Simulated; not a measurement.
With plane-wave PAW PBE, IrO$_{2}$ in the rutile structure (P4_2/mnm) relaxes to a = 4.528 Å, c = 3.181 Å. Ir has 6 nearest neighbours from 1.98 Å (octahedral); O has 3 nearest neighbours from 1.98 Å (trigonal planar). Against the elements it lies at -0.78 eV/atom, with no fitted shifts.

Electronic character: metallic (no gap).

Measured, for comparison: a (Å) 4.505 [room temperature; as given in Zenji Hiroi, Progress in Solid State Chemistry (2015), arXiv:1503.02262] against 4.528; c (Å) 3.159 [room temperature; as given in Zenji Hiroi, Progress in Solid State Chemistry (2015), arXiv:1503.02262] against 3.181; ΔH_f (eV/atom) -0.84 [room temperature; 298 K; sources disagree; as given in arXiv:1811.08952] against -0.78. The calculation is for a static lattice.

The cell was relaxed with PBE under the symmetry of its start. The run is not spin-polarised. The references are the lowest solids computed at this level, not always the standard phases (solids in place of the gases). Scalar-relativistic: spin–orbit coupling is off unless named, which matters more the heavier the elements.

Potentials: the later of the program's two PAW sets.
